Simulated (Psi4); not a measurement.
# C2H8Si (dimethylsilane): wB97X-V/def2-SVP

What is the energy change on altering one bond length of C2H8Si (dimethylsilane) at wB97X-V/def2-SVP? 

The calculation is run with Psi4 1.11.

1 further run of the same task is left out (set aside as unsound or not needed).

**The experiment to reproduce.**

NIST CCCBDB quotes, for the gas: dipole moment 0.75 D.

The results are compared with them further down.

## Step 1: The molecule

C2H8Si: 11 atoms, total charge 0, spin state singlet. SMILES: `C[SiH2]C`. Geometry: relaxed at PBE0-D4/def2-TZVP.

Bond lengths: C1–Si2 1.872 Å, Si2–C3 1.872 Å, C1–H4 1.092 Å, C1–H5 1.093 Å, C1–H6 1.093 Å, Si2–H7 1.491 Å, Si2–H8 1.491 Å, C3–H9 1.093 Å, C3–H10 1.092 Å, C3–H11 1.093 Å. Some angles: C1–Si2–C3 111.5°, C1–Si2–H7 109.5°, C1–Si2–H8 109.5°, C3–Si2–H7 109.5°, C3–Si2–H8 109.5°, Si2–C1–H4 111.0°, Si2–C1–H5 110.9°, Si2–C1–H6 110.9°, Si2–C3–H9 110.9°, Si2–C3–H10 111.0°.

## Step 2: A single-point energy at wB97X-V/def2-SVP

File job.json:

```json
{
 "schema_name": "qcschema_input",
 "schema_version": 1,
 "molecule": {
  "schema_name": "qcschema_molecule",
  "schema_version": 2,
  "symbols": ["C", "Si", "C", "H", "H", "H", "H", "H", "H", "H", "H"],
  "geometry": [-1.98459038, 1.82774311, -1.24948691, -0.58430332, -1.2343691, -0.16554001, 2.5447052, -0.74133956, 1.40916877, -3.80930992, 1.52482001, -2.16581511, -0.74020572, 2.76769288, -2.60366465, -2.27693101, 3.1084105, 0.34411913, -0.26437268, -2.9559096, -2.37368499, -2.352898, -2.49311568, 1.63140056, 3.88943431, 0.1421074, 0.11413946, 3.34972853, -2.53601246, 2.03599093, 2.35233108, 0.48225811, 3.06192324],
  "molecular_charge": 0,
  "molecular_multiplicity": 1,
  "fix_symmetry": "c1"
 },
 "driver": "energy",
 "model": {
  "method": "wb97x-v",
  "basis": "def2-SVP"
 },
 "keywords": {
  "reference": "rks",
  "puream": true,
  "e_convergence": 1e-09,
  "d_convergence": 1e-08,
  "scf_type": "pk",
  "dft_radial_points": 99,
  "dft_spherical_points": 590
 }
}
```

Started as:

```sh
$ psi4 --qcschema job.json -n 1 --memory 1600MB
```

stdout:

```text
[...]
  Running in c1 symmetry.
[...]
  Nuclear repulsion =  114.158504277764436
[...]
  Multiplicity = 1
[...]
  Nalpha       = 17
  Nbeta        = 17
[...]
    Number of basis functions: 86
[...]
   @RKS iter   1:  -370.13692989866161   -5.11222e-01   6.59139e-03 DIIS/ADIIS
[...]
   @RKS iter  10:  -370.31124329081746   -2.44427e-12   6.64671e-09 DIIS
[...]
    Orbital Energies [Eh]
    ---------------------
    Doubly Occupied:
       1A    -66.111542     2A    -10.265070     3A    -10.265035
       4A     -5.374396     5A     -3.727907     6A     -3.727611
       7A     -3.727249     8A     -0.834374     9A     -0.804897
      10A     -0.613495    11A     -0.526949    12A     -0.522429
      13A     -0.501912    14A     -0.501347    15A     -0.418453
      16A     -0.416621    17A     -0.413046
[...]
  @RKS Final Energy:  -370.31124329081746
   => Energetics <=
    Nuclear Repulsion Energy =            114.1585042777644361
    One-Electron Energy =                -734.8670211251530873
    Two-Electron Energy =                 275.0328655691042741
    DFT Exchange-Correlation Energy =     -24.7722387232564465
    Empirical Dispersion Energy =           0.0000000000000000
    VV10 Nonlocal Energy =                  0.1366467107233424
    Total Energy =                       -370.3112432908174583
[...]
 Multipole Moments:
 ------------------------------------------------------------------------------------
     Multipole            Electronic (a.u.)      Nuclear  (a.u.)        Total (a.u.)
 ------------------------------------------------------------------------------------
 L = 1.  Multiply by 2.5417464519 to convert [e a0] to [Debye]
 Dipole X            :         -0.5629374            0.6948138            0.1318764
 Dipole Y            :         -1.1565008            1.4281526            0.2716517
 Dipole Z            :         -0.1597407            0.1971487            0.0374080
 Magnitude           :                                                    0.3042785
[...]
```

The result, in JSON:

```text
{
 "driver": "energy",
 "model": {
  "method": "wb97x-v",
  "basis": "def2-SVP"
 },
 "success": true,
 "return_result": -370.31124329081746,
 "properties": {
  "calcinfo_nbasis": 86,
  "calcinfo_nmo": 86,
  "calcinfo_nalpha": 17,
  "calcinfo_nbeta": 17,
  "calcinfo_natom": 11,
  "nuclear_repulsion_energy": 114.15850427776444,
  "return_energy": -370.31124329081746,
  "scf_one_electron_energy": -734.8670211251531,
  "scf_two_electron_energy": 275.0328655691043,
  "scf_vv10_energy": 0.1366467107233424,
  "scf_xc_energy": -24.772238723256446,
  "scf_dipole_moment": [0.13187641564065444, 0.2716517455730032, 0.0374079903401332],
  "scf_total_energy": -370.31124329081746,
  "scf_iterations": 10
 }
}
```

Wall time 2 min (1 thread of AMD EPYC 9R45 (Zen 5), shared host); peak memory 1 GiB.

## Step 3: The distorted shape, same level

File calc.in:

```
memory 1600 MB

molecule {
  0 1
  C
  Si 1 1.871842
  C 2 1.871933 1 111.46415
  H 1 1.09234 2 111.03443 3 -179.99469
  H 1 1.092952 4 107.9583 2 121.73622
  H 1 1.9672 4 107.96332 5 116.52298
  H 2 1.4913 1 109.49062 4 58.71841
  H 2 1.491244 7 107.33853 3 -118.7562
  H 3 1.092962 2 110.87928 8 178.73457
  H 3 1.092443 9 107.9592 2 121.83466
  H 3 1.092952 10 107.96117 9 -116.52088
  symmetry c1
}

set {
  basis def2-SVP
  puream true
  e_convergence 1e-09
  d_convergence 1e-08
  scf_type pk
  dft_radial_points 99
  dft_spherical_points 590
}

e, wfn = energy("wb97x-v", return_wfn=True)
```

Started as:

```sh
$ psi4 calc.in calc.out -n 1
```

calc.out:

```text
[...]
  Running in c1 symmetry.
[...]
  Nuclear repulsion =  111.857847263234902
[...]
  Multiplicity = 1
[...]
  Nalpha       = 17
  Nbeta        = 17
[...]
    Number of basis functions: 86
[...]
   @RKS iter   1:  -369.94138245105023   -6.17616e-01   7.01855e-03 ADIIS/DIIS
[...]
   @RKS iter  12:  -370.18054932634260   -2.55795e-12   1.72092e-09 DIIS
[...]
    Orbital Energies [Eh]
    ---------------------
    Doubly Occupied:
       1A    -66.120265     2A    -10.323959     3A    -10.267058
       4A     -5.382959     5A     -3.736383     6A     -3.736264
       7A     -3.735828     8A     -0.831695     9A     -0.797222
      10A     -0.617142    11A     -0.534146    12A     -0.519082
      13A     -0.509218    14A     -0.450296    15A     -0.425819
      16A     -0.419300    17A     -0.377004
[...]
  @RKS Final Energy:  -370.18054932634260
   => Energetics <=
    Nuclear Repulsion Energy =            111.8578472632349019
    One-Electron Energy =                -730.0228513748081696
    Two-Electron Energy =                 272.4899689205003028
    DFT Exchange-Correlation Energy =     -24.6419741303721516
    Empirical Dispersion Energy =           0.0000000000000000
    VV10 Nonlocal Energy =                  0.1364599951024886
    Total Energy =                       -370.1805493263426001
[...]
 Multipole Moments:
 ------------------------------------------------------------------------------------
     Multipole            Electronic (a.u.)      Nuclear  (a.u.)        Total (a.u.)
 ------------------------------------------------------------------------------------
 L = 1.  Multiply by 2.5417464519 to convert [e a0] to [Debye]
 Dipole X            :         -0.8565601            0.5735899           -0.2829702
 Dipole Y            :          1.5651347           -1.6543951           -0.0892604
 Dipole Z            :          1.1822704           -1.1536181            0.0286523
 Magnitude           :                                                    0.2980948
[...]
```

Wall time 2.3 min (1 thread of AMD EPYC 9R45 (Zen 5), shared host); peak memory 1 GiB.

## Step 4: Results

At wB97X-V/def2-SVP:

```
                                                         quantity          value
                                        first shape: total energy  -370.31124 Eh
                                       first shape: dipole moment         0.77 D
                                         first shape: HOMO energy      -11.24 eV
                                         first shape: LUMO energy        3.61 eV
                                       first shape: HOMO–LUMO gap       14.85 eV
                                    distorted shape: total energy  -370.18055 Eh
                                   distorted shape: dipole moment         0.76 D
                                     distorted shape: HOMO energy      -10.26 eV
                                     distorted shape: LUMO energy        0.31 eV
                                   distorted shape: HOMO–LUMO gap       10.57 eV
energy change with the C1–H6 bond stretched from 1.093 to 1.967 Å       3.556 eV
```

In words: With the C1–H6 bond stretched from 1.093 to 1.967 Å the energy rises by 3.56 eV (82 kcal/mol). The first shape isn't relaxed at this level, so the change isn't measured from a minimum. A restricted reference can't describe the breaking bond well at this length. The measured dipole moment is 0.75 D (NIST CCCBDB); the computed value is 0.02 D (3 %) too high.
